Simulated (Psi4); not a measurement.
# TPSSh/cc-pVTZ run of CH3N (methanimine)

Aim: the vertical ionisation energy of CH3N (methanimine) at TPSSh/cc-pVTZ, from 2 runs. 

The calculation is run with Psi4 1.11.

2 further runs of the same task are left out: 2 set aside as unsound or not needed.

**What was measured.**

NIST CCCBDB quotes, for the gas: dipole moment 2 D.

How close the calculation comes is told below.

## (1) The system as given

CH3N: 5 atoms, total charge 0, spin state singlet. SMILES: `C=N`. Geometry: relaxed at PBE0-D4/def2-TZVP.

Bond lengths: C1–N2 1.261 Å, C1–H3 1.096 Å, C1–H4 1.092 Å, N2–H5 1.021 Å. Angles: C1–N2–H5 111.0°, N2–C1–H3 124.9°, N2–C1–H4 118.8°, H3–C1–H4 116.3°.

## (2) Energy and forces at TPSSh/cc-pVTZ

File calc.inp:

```
memory 1600 mb

molecule geom {
  0 1
  C
  N 1 R2
  H 1 R3 2 A3
  H 1 R4 3 A4 2 D4
  H 2 R5 1 A5 4 D5

  R2 = 1.26057
  R3 = 1.096289
  A3 = 124.89042
  R4 = 1.091746
  A4 = 116.2758
  D4 = 179.9989
  R5 = 1.020748
  A5 = 110.97286
  D5 = 179.99943
  symmetry c1
}

set {
  basis cc-pVTZ
  reference rks
  puream true
  e_convergence 1e-09
  d_convergence 1e-08
  scf_type pk
  dft_radial_points 99
  dft_spherical_points 590
}

e, wfn = gradient("tpssh", return_wfn=True)
oeprop(wfn, "MAYER_INDICES", "DIPOLE", "WIBERG_LOWDIN_INDICES")
print_variables()
```

The run is started by

```console
$ psi4 calc.inp calc.out -n 1
```

calc.out:

```text
[...]
  Running in c1 symmetry.
[...]
  Nuclear repulsion =   33.051912446804280
[...]
  Multiplicity = 1
[...]
  Nalpha       = 8
  Nbeta        = 8
[...]
    Number of basis functions: 102
[...]
   @RKS iter   1:   -94.45628169125466   -2.80666e-01   6.73034e-03 ADIIS/DIIS
[...]
   @RKS iter  10:   -94.66864238949501   -4.84590e-12   4.03923e-09 DIIS
[...]
    Orbital Energies [Eh]
    ---------------------
    Doubly Occupied:
       1A    -14.245215     2A    -10.158932     3A     -0.886268
       4A     -0.605425     5A     -0.485583     6A     -0.412523
       7A     -0.322406     8A     -0.254777
[...]
  @RKS Final Energy:   -94.66864238949501
   => Energetics <=
    Nuclear Repulsion Energy =             33.0519124468042804
    One-Electron Energy =                -192.3665516714831085
    Two-Electron Energy =                  76.7926017434549379
    DFT Exchange-Correlation Energy =     -12.1466049082711063
    Empirical Dispersion Energy =           0.0000000000000000
    VV10 Nonlocal Energy =                  0.0000000000000000
    Total Energy =                        -94.6686423894950053
[...]
  -Total Gradient:
     Atom            X                  Y                   Z
    ------   -----------------  -----------------  -----------------
       1        0.000001770467    -0.000587220571     0.008080584471
       2       -0.000001767443     0.002426330765    -0.007955305982
       3       -0.000001033811     0.000466818498     0.000440611803
       4        0.000000051753    -0.000407912694    -0.000020072974
       5        0.000000979120    -0.001895838837    -0.000545002068
[...]
 Multipole Moments:
 ------------------------------------------------------------------------------------
     Multipole            Electronic (a.u.)      Nuclear  (a.u.)        Total (a.u.)
 ------------------------------------------------------------------------------------
 L = 1.  Multiply by 2.5417464519 to convert [e a0] to [Debye]
 Dipole X            :          0.0000016            0.0000079            0.0000095
 Dipole Y            :         -0.2302598            0.7525340            0.5222742
 Dipole Z            :          0.7789152           -1.3154888           -0.5365737
 Magnitude           :                                                    0.7487868
[...]
```

It took 88 s on 1 thread of Intel Xeon Platinum 8175M at 2.50GHz (Skylake/Cascade Lake), shared host; peak memory 0.74 GiB.

## (3) The doublet cation

File calc.dat:

```
memory 1.6 GB

molecule geom {
  1 2
  C     -0.037200    -0.386500     0.038000
  N      0.623200     0.654300    -0.225900
  H     -1.090200    -0.400600     0.342700
  H      0.457500    -1.356900    -0.036200
  H      0.046700     1.489800    -0.118600
  symmetry c1
}

set basis cc-pVTZ
set reference uks
set puream true
set e_convergence 1e-09
set d_convergence 1e-08
set scf_type pk
set dft_radial_points 99
set dft_spherical_points 590
set maxiter 100

result, w = gradient('tpssh', return_wfn=True)
oeprop(w, 'MAYER_INDICES', 'WIBERG_LOWDIN_INDICES', 'QUADRUPOLE', title='TPSSH')
```

The run is started by

```console
$ psi4 calc.dat calc.out -n 1
```

calc.out:

```text
[...]
  Running in c1 symmetry.
[...]
  Nuclear repulsion =   33.051917185351492
[...]
  Multiplicity = 2
[...]
  Nalpha       = 8
  Nbeta        = 7
[...]
    Number of basis functions: 102
[...]
   @UKS iter   1:   -94.21973546082421   -4.41196e-02   3.80487e-03 DIIS/ADIIS
[...]
   @UKS iter  13:   -94.28520993106962   -4.51905e-12   2.11700e-09 DIIS
[...]
   @S^2 Observed:                7.628935052E-01
[...]
    Orbital Energies [Eh]
    ---------------------
    Alpha Occupied:
       1A    -14.658100     2A    -10.492778     3A     -1.252599
       4A     -0.937680     5A     -0.833227     6A     -0.759596
       7A     -0.666883     8A     -0.651378
    Alpha Virtual:
       9A     -0.350386    10A     -0.198073    11A     -0.147688
      12A     -0.110341    13A     -0.038805    14A      0.030583
      15A      0.051389    16A      0.063968    17A      0.089661
      18A      0.159057    19A      0.211159    20A      0.227338
      21A      0.228120    22A      0.237962    23A      0.248448
      24A      0.308511    25A      0.421435    26A      0.462034
[...]
  @UKS Final Energy:   -94.28520993106962
   => Energetics <=
    Nuclear Repulsion Energy =             33.0519171853514919
    One-Electron Energy =                -186.8518350278487219
    Two-Electron Energy =                  71.3549919199608524
    DFT Exchange-Correlation Energy =     -11.8402840085332475
    Empirical Dispersion Energy =           0.0000000000000000
    VV10 Nonlocal Energy =                  0.0000000000000000
    Total Energy =                        -94.2852099310696161
[...]
  -Total Gradient:
     Atom            X                  Y                   Z
    ------   -----------------  -----------------  -----------------
       1       -0.058623677959     0.007905568506     0.016348309363
       2        0.078073618925     0.030988610399    -0.024703305990
       3        0.005999489076    -0.009541137821    -0.001057113887
       4        0.000814342769     0.007440544678    -0.000759153566
       5       -0.026264903503    -0.036793179511     0.010171562076
[...]
 Multipole Moments:
 ------------------------------------------------------------------------------------
     Multipole            Electronic (a.u.)      Nuclear  (a.u.)        Total (a.u.)
 ------------------------------------------------------------------------------------
 L = 1.  Multiply by 2.5417464519 to convert [e a0] to [Debye]
 Dipole X            :          0.6695277           -1.2954626           -0.6259349
 Dipole Y            :          0.5617955           -0.6646495           -0.1028540
 Dipole Z            :         -0.2327451            0.4205186            0.1877735
 Magnitude           :                                                    0.6615379
 L = 2.  Multiply by 1.3450342976 to convert [e a0^2] to [Debye ang]
 Quadrupole XX       :        -17.9171565           12.0247356           -5.8924210
 Quadrupole XY       :         -8.4615890            8.5651861            0.1035971
[...]
```

It took 2.9 min on 1 thread of Intel Xeon Platinum 8175M at 2.50GHz (Skylake/Cascade Lake), shared host; peak memory 0.74 GiB.

## (4) What came out

At TPSSh/cc-pVTZ:

| quantity | value |
| --- | --- |
| singlet CH3N: total energy | -94.66864 Eh |
| singlet CH3N: dipole moment | 1.90 D |
| singlet CH3N: HOMO energy | -6.93 eV |
| singlet CH3N: LUMO energy | -0.85 eV |
| singlet CH3N: HOMO–LUMO gap | 6.08 eV |
| singlet CH3N: largest force on an atom | 0.428 eV/Å |
| doublet cation: total energy | -94.28521 Eh |
| doublet cation: HOMO energy (highest over α and β) | -17.66 eV |
| doublet cation: LUMO energy (lowest over α and β) | -13.81 eV |
| doublet cation: ⟨S²⟩ | 0.763 |
| doublet cation: largest force on an atom | 4.502 eV/Å |
| vertical ionisation energy (to the doublet cation) | 10.434 eV |

**Reading.** Removing an electron at fixed nuclei costs 10.43 eV (1007 kJ/mol). The largest force (singlet CH3N) is 0.43 eV/Å: the shape isn't a stationary point for this species at this level. −ε(HOMO) before ionisation, 6.93 eV, is 3.50 eV below this ionisation energy. At TPSSh/cc-pVTZ: Experiment gives 2.00 D for the dipole moment (NIST CCCBDB), so the computed value is 0.10 D (5 %) too low.
